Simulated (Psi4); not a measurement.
# C4H8 (isobutene) at HSE06/6-31G(d) (spherical functions)

Aim: the energy change on altering one bond length of C4H8 (isobutene) at HSE06/6-31G* (spherical functions), from 2 runs. 

The results are computed with Psi4 1.11.

**Experimental background.**

From NIST CCCBDB, for the gas: dipole moment 0.5 D.

How close the calculation comes is told below.

## Step 1: The molecule

C4H8 has 12 atoms, charge 0, and is taken as a singlet. SMILES: `C=C(C)C`. Geometry: relaxed at PBE0-D4/def2-TZVP.

Bond lengths: C1–C2 1.329 Å, C2–C3 1.496 Å, C2–C4 1.496 Å, C1–H5 1.085 Å, C1–H6 1.085 Å, C3–H7 1.095 Å, C3–H8 1.091 Å, C3–H9 1.095 Å, C4–H10 1.095 Å, C4–H11 1.091 Å, C4–H12 1.095 Å. Some angles: C1–C2–C3 122.2°, C1–C2–C4 122.2°, C3–C2–C4 115.7°, C2–C1–H5 121.4°, C2–C1–H6 121.4°, C2–C3–H7 110.8°, C2–C3–H8 111.8°, C2–C3–H9 110.8°, C2–C4–H10 110.8°, C2–C4–H11 111.8°.

## Step 2: The energy at HSE06/6-31G(d) (spherical functions)

Contents of calc.dat:

```
memory 2200 mb

molecule m {
  0 1
  C
  C 1 1.329051
  C 2 1.495681 1 122.16056
  C 2 1.495682 1 122.16141 3 -179.97929
  H 1 1.084543 2 121.44414 3 -179.99517
  H 1 1.084547 5 117.11165 2 -179.952
  H 3 1.095256 2 110.76982 1 121.05516
  H 3 1.090552 7 108.3979 2 123.0409
  H 3 1.095267 8 108.39722 7 -115.20271
  H 4 1.095267 2 110.76898 1 -121.04737
  H 4 1.090555 10 108.3974 2 -123.0414
  H 4 1.095264 11 108.39751 10 115.20229
  symmetry c1
}

set puream true
set e_convergence 1e-09
set d_convergence 1e-08
set scf_type pk
set dft_radial_points 99
set dft_spherical_points 590

e_tot, wfn = energy("hse06/6-31G*", return_wfn=True)
oeprop(wfn, "MULLIKEN_CHARGES", "MAYER_INDICES", "LOWDIN_CHARGES", title="HSE06")
```

Launch:

```console
$ psi4 -n 1 calc.dat calc.out
```

calc.out, shortened:

```text
[...]
  Running in c1 symmetry.
[...]
  Nuclear repulsion =  120.176033223051093
[...]
  Multiplicity = 1
[...]
  Nalpha       = 16
  Nbeta        = 16
[...]
    Number of basis functions: 72
[...]
   @RKS iter   1:  -156.69578624932339   -2.84024e-01   1.07535e-02 DIIS/ADIIS
[...]
   @RKS iter  10:  -157.03273498947263    1.56888e-11   7.77312e-09 DIIS
[...]
    Orbital Energies [Eh]
    ---------------------
    Doubly Occupied:
       1A    -10.218284     2A    -10.199301     3A    -10.199267
       4A    -10.189352     5A     -0.811694     6A     -0.694736
       7A     -0.679635     8A     -0.519366     9A     -0.447733
      10A     -0.438642    11A     -0.426749    12A     -0.378962
      13A     -0.362963    14A     -0.355892    15A     -0.330387
      16A     -0.234699
[...]
  @RKS Final Energy:  -157.03273498947263
   => Energetics <=
    Nuclear Repulsion Energy =            120.1760332230510926
    One-Electron Energy =                -447.6406453644044632
    Two-Electron Energy =                 189.5437417523122008
    DFT Exchange-Correlation Energy =     -19.1118646004314598
    Empirical Dispersion Energy =           0.0000000000000000
    VV10 Nonlocal Energy =                  0.0000000000000000
    Total Energy =                       -157.0327349894726296
[...]
 Multipole Moments:
 ------------------------------------------------------------------------------------
     Multipole            Electronic (a.u.)      Nuclear  (a.u.)        Total (a.u.)
 ------------------------------------------------------------------------------------
 L = 1.  Multiply by 2.5417464519 to convert [e a0] to [Debye]
 Dipole X            :          0.0001354           -0.0000174            0.0001180
 Dipole Y            :          0.0000218           -0.0000212            0.0000006
 Dipole Z            :         -1.2327957            1.4392622            0.2064665
 Magnitude           :                                                    0.2064665
[...]
  Mulliken Charges: (a.u.)
   Center  Symbol    Alpha    Beta     Spin     Total
       1     C     3.21875  3.21875  0.00000 -0.43750
       2     C     2.89796  2.89796  0.00000  0.20407
       3     C     3.28844  3.28844  0.00000 -0.57689
       4     C     3.28844  3.28844  0.00000 -0.57689
       5     H     0.42210  0.42210  0.00000  0.15581
       6     H     0.42210  0.42210  0.00000  0.15581
       7     H     0.41057  0.41057  0.00000  0.17887
       8     H     0.40998  0.40998  0.00000  0.18005
       9     H     0.41056  0.41056  0.00000  0.17888
      10     H     0.41056  0.41056  0.00000  0.17887
      11     H     0.40998  0.40998  0.00000  0.18005
[...]
```

It took 43 s on 1 thread of Intel Xeon Platinum 8488C (Sapphire Rapids), shared host; peak memory 1.6 GiB.

## Step 3: The distorted shape at the same level

Contents of calc.in:

```
memory 2200 MB

molecule {
  0 1
  C
  C 1 1.329051
  C 2 1.495681 1 122.16056
  C 2 1.9444 1 122.16141 3 -179.97929
  H 1 1.084543 2 121.44414 3 -179.99517
  H 1 1.084547 5 117.11165 2 -179.952
  H 3 1.095256 2 110.76982 1 121.05516
  H 3 1.090552 7 108.3979 2 123.0409
  H 3 1.095267 8 108.39722 7 -115.20271
  H 4 1.095267 2 110.76898 1 -121.04737
  H 4 1.090555 10 108.3974 2 -123.04141
  H 4 1.095264 11 108.39751 10 115.20229
  units angstrom
  symmetry c1
}

set basis 6-31G*
set puream true
set e_convergence 1e-09
set d_convergence 1e-08
set scf_type pk
set dft_radial_points 99
set dft_spherical_points 590

E, wfn = energy("hse06", return_wfn=True)
oeprop(wfn, "LOWDIN_CHARGES", "MULLIKEN_CHARGES", "WIBERG_LOWDIN_INDICES", title="HSE06")
```

Launch:

```console
$ psi4 -i calc.in -o calc.out -n 1
```

calc.out, shortened:

```text
[...]
  Running in c1 symmetry.
[...]
  Nuclear repulsion =  112.906155111757698
[...]
  Multiplicity = 1
[...]
  Nalpha       = 16
  Nbeta        = 16
[...]
    Number of basis functions: 72
[...]
   @RKS iter   1:  -156.67693246239506   -6.35114e-01   1.02098e-02 DIIS/ADIIS
[...]
   @RKS iter  11:  -156.97729236363958   -1.16245e-11   1.96736e-09 DIIS
[...]
  @RKS Final Energy:  -156.97729236363958
   => Energetics <=
    Nuclear Repulsion Energy =            112.9061551117576983
    One-Electron Energy =                -433.1397582309637073
    Two-Electron Energy =                 182.2613918224294309
    DFT Exchange-Correlation Energy =     -19.0050810668630064
    Empirical Dispersion Energy =           0.0000000000000000
    VV10 Nonlocal Energy =                  0.0000000000000000
    Total Energy =                       -156.9772923636395774
[...]
 Multipole Moments:
 ------------------------------------------------------------------------------------
     Multipole            Electronic (a.u.)      Nuclear  (a.u.)        Total (a.u.)
 ------------------------------------------------------------------------------------
 L = 1.  Multiply by 2.5417464519 to convert [e a0] to [Debye]
 Dipole X            :          0.0002442           -0.0001277            0.0001166
 Dipole Y            :         -0.3442658            0.3048751           -0.0393907
 Dipole Z            :         -1.4557670            1.6309791            0.1752121
 Magnitude           :                                                    0.1795854
[...]
  Mulliken Charges: (a.u.)
   Center  Symbol    Alpha    Beta     Spin     Total
       1     C     3.21825  3.21825  0.00000 -0.43650
       2     C     2.91505  2.91505  0.00000  0.16990
       3     C     3.29017  3.29017  0.00000 -0.58034
       4     C     3.29031  3.29031  0.00000 -0.58062
       5     H     0.41660  0.41660  0.00000  0.16680
       6     H     0.41770  0.41770  0.00000  0.16460
       7     H     0.40739  0.40739  0.00000  0.18523
       8     H     0.40910  0.40910  0.00000  0.18180
       9     H     0.40738  0.40738  0.00000  0.18524
      10     H     0.40989  0.40989  0.00000  0.18021
      11     H     0.40826  0.40826  0.00000  0.18347
[...]
```

It took 46 s on 1 thread of Intel Xeon Platinum 8488C (Sapphire Rapids), shared host; peak memory 1.5 GiB.

## Step 4: Summary of results

Level: HSE06/6-31G* (spherical functions).

| quantity | value |
| --- | --- |
| first shape: total energy | -157.03273 Eh |
| first shape: dipole moment | 0.52 D |
| first shape: HOMO energy | -6.39 eV |
| first shape: LUMO energy | 0.71 eV |
| first shape: HOMO–LUMO gap | 7.09 eV |
| distorted shape: total energy | -156.97729 Eh |
| distorted shape: dipole moment | 0.46 D |
| distorted shape: HOMO energy | -6.59 eV |
| distorted shape: LUMO energy | 0.73 eV |
| distorted shape: HOMO–LUMO gap | 7.32 eV |
| energy change with the C2–C4 bond stretched from 1.496 to 1.944 Å | 1.509 eV |

With the C2–C4 bond stretched from 1.496 to 1.944 Å the energy rises by 1.51 eV (146 kJ/mol). The first shape isn't relaxed at this level, so the change isn't measured from a minimum. Experiment gives 0.50 D for the dipole moment (NIST CCCBDB), so the computed value is 0.02 D (5 %) too high. Mulliken charges (distorted shape) run from -0.58 on C4 to +0.19 on H9; they depend strongly on the basis.
